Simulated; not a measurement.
# SiNH (singlet): trial inputs and their diagnosis at distance Si1–H3 = 3.199 Å, part 2 of 2

Gaussian basis; the settings change from run to run. Earlier steps stand in the parts before.

## 3. Input 2

in.yaml reads:

```yaml
crystal:
  periodic: [false, false, false]
  atoms:
    - {symbol: Si, position_ang: [0.000000, 0.000000, -0.547355]}
    - {symbol: N, position_ang: [0.000000, 0.000000, -2.104290]}
    - {symbol: H, position_ang: [0.000000, 0.000000, 2.651645]}
basis:
  gaussian: {orbitals: def2-SVP}
magnetization: {spin_polarized: true, initial_magnetization: 0}
correlation: {method: bccd_t, electrons: all, diis_vectors: 2}
symmetry: c1
output: {forces: true}
```

Started as:

```sh
$ dft run in.yaml --threads 1 --pin off --events-out ev --progress --plain --max-ram 2393MiB
```

The log of the run:

```text
Error: YAML parse error: error: line 11 column 1: unknown field `symmetry`, expected one of crystal, accuracy, basis, kpoints, hamiltonian, magnetization, projection, total_charge, correlation, batch, efield, external_charges, scf, relax, neb, saddle, md, ramp, phonons, dielectric, real_time, elastic, magnetic_configurations, gw, evaluate, workflow, output, checkpoint, execution
  --> <input>:11:1
   |
 9 | magnetization: {spin_polarized: true, initial_magnetization: 0}
10 | correlation: {method: bccd_t, electrons: all, diis_vectors: 2}
11 | symmetry: c1
   | ^ unknown field `symmetry`, expected one of crystal, accuracy, basis, kpoints, hamiltonian, magnetization, projection, total_charge, correlation, batch, efield, external_charges, scf, relax, neb, saddle, md, ramp, phonons, dielectric, real_time, elastic, magnetic_configurations, gw, evaluate, workflow, output, checkpoint, execution
12 | output: {forces: true}
   |
```

Wall time 0.03 s (1 thread of Arm Neoverse V1, shared host).

What is wrong: The run was refused. The input holds a key that the program doesn't read here. To mend it, remove it or spell it as the reference does.

## 4. Input 3

in.yaml reads:

```yaml
crystal:
  periodic: [false, false, false]
  atoms:
    - {symbol: Si, position_ang: [0.000000, 0.000000, -0.547355]}
    - {symbol: N, position_ang: [0.000000, 0.000000, -2.104290]}
    - {symbol: H, position_ang: [0.000000, 0.000000, 2.651645]}
basis:
  gaussian: {orbitals: 6-31G}
magnetization: {spin_polarized: false}
correlation: {method: mrci, electrons: outside_noble_gas}
accuracy: high
```

Launched as before.

The log of the run:

```text
Error: YAML parse error: error: line 10 column 23: unknown variant `mrci`, expected one of mp2, rpa, ccsd, ccsd_t, bccd, bccd_t, ccsdt, ccsdt_q, ccsdt_q_b, ccsdtq, fci, sc_nevpt2, fic_nevpt4_sd, fic_mrcisd_q, fic_mrcisd_q_relaxed
  --> <input>:10:23
   |
 8 |   gaussian: {orbitals: 6-31G}
 9 | magnetization: {spin_polarized: false}
10 | correlation: {method: mrci, electrons: outside_noble_gas}
   |                       ^ unknown variant `mrci`, expected one of mp2, rpa, ccsd, ccsd_t, bccd, bccd_t, ccsdt, ccsdt_q, ccsdt_q_b, ccsdtq, fci, sc_nevpt2, fic_nevpt4_sd, fic_mrcisd_q, fic_mrcisd_q_relaxed
11 | accuracy: high
   |
```

Run time: 0.03 s. Hardware: 1 thread of Arm Neoverse V1, shared host.

Diagnosis: The run was refused. The method's name isn't one that the program knows. Fix: name one from the list in the message.

## 5. Input 4

in.yaml reads:

```yaml
crystal:
  periodic: [false, false, false]
  atoms:
    - {symbol: Si, position_ang: [0.000000, 0.000000, -0.547355]}
    - {symbol: N, position_ang: [0.000000, 0.000000, -2.104290]}
    - {symbol: H, position_ang: [0.000000, 0.000000, 2.651645]}
basis:
  gaussian: {orbitals: "6-31++G**"}
magnetization: {spin_polarized: true, initial_magnetization: 6}
hamiltonian: {xc: {name: r2SCAN}}
correlation: {method: bccd, electrons: outside_noble_gas}
```

Launched as before.

The log of the run:

```text
Functional definition: r2SCAN
  name "r2SCAN"
  cite "Furness, Kaplan, Ning, Perdew & Sun, J. Phys. Chem. Lett. 11, 8208 (2020) doi:10.1021/acs.jpclett.0c02405"
  cite "Furness, Kaplan, Ning, Perdew & Sun, J. Phys. Chem. Lett. 11, 9248 (2020) doi:10.1021/acs.jpclett.0c03077"
  parent r2scan
  parameter k0 = 0.174
  parameter k1 = 0.065
  parameter a1 = 4.9479
  exchange = r2scan_x(k0 = k0, k1 = k1, a1 = a1)
  correlation = r2scan_c
419 factors; integrals over basis functions are off by at most 8.7e-4 eV
mean field evaluation 1: about -9367.8051 eV, gradient 1.6e1 eV
mean field evaluation 2: about -9367.8021 eV, gradient 1.6e1 eV
mean field evaluation 4: about -9368.7659 eV, gradient 5.6e0 eV
mean field evaluation 8: about -9368.9728 eV, gradient 1.1e-1 eV
mean field evaluation 16: about -9368.9728 eV, gradient 1.1e-6 eV
mean field -9368.97284033 eV, -344.3034013643 hartree, gradient 2.1e-6 eV, S^2 12.007098; 2 other end points of the search recorded, 0 dependent functions left out
6 core orbitals not correlated: weight in the atoms' cores, before any rotation towards them, 1.000 or more for the frozen orbitals, at most 0.000 for the correlated occupied ones
reference -9349.62634370 eV, -343.5924307265 hartree; 8, 2 occupied and 34, 40 virtual orbitals, 419 factors
second order -3.67768330 eV of doubles, -0.16198340 eV of singles
cycle   1  -4.18491931 eV  change   -3.5e-1 eV  update   5.4e-2
cycle   2  -4.29514325 eV  change   -1.1e-1 eV  update   1.9e-2
cycle   3  -4.34141638 eV  change   -4.6e-2 eV  update   9.1e-3
cycle   4  -4.34349114 eV  change   -2.1e-3 eV  update   3.5e-3
cycle   5  -4.34427074 eV  change   -7.8e-4 eV  update   1.3e-3
cycle   6  -4.34467880 eV  change   -4.1e-4 eV  update   5.3e-4
cycle   7  -4.34471270 eV  change   -3.4e-5 eV  update   2.2e-4
cycle   8  -4.34475154 eV  change   -3.9e-5 eV  update   9.6e-5
cycle   9  -4.34476853 eV  change   -1.7e-5 eV  update   5.2e-5
cycle  10  -4.34477006 eV  change   -1.5e-6 eV  update   2.5e-5
cycle  11  -4.34477746 eV  change   -7.4e-6 eV  update   1.1e-5
Total energy: -9353.97112116 eV, -343.7520983531 hartree
```

It took 3.6 s on 1 thread of Arm Neoverse V1, shared host.

Diagnosis: The run converged, which proves nothing about the input. Far too many unpaired electrons are asked for. Its energy belongs to the state of multiplicity 7, not to the singlet that was meant. Cure: set initial_magnetization to that of the wanted state.

## 6. How the runs ended

What follows sums up all 2 parts.

```tsv
input	level	ended	cause	time
1	CCSDT/STO-3G	not converged	not converged in 300 cycles: update norm 2.073e-4, energy change 7.292e-5 eV	3.3 s
2	BCCD(T) on UHF/def2-SVP	refused	the input holds a key that the program doesn't read here	0.03 s
3	'mrci'/6-31G	refused	the method's name isn't one that the program knows	0.03 s
4	BCCD/6-31++G**	converged	far too many unpaired electrons are asked for	3.6 s
```

1 not converged, 2 refused, 1 converged. The input that converges on a wrong geometry or spin is the dangerous one: no error points at it, so geometry and ⟨S²⟩ have to be checked.
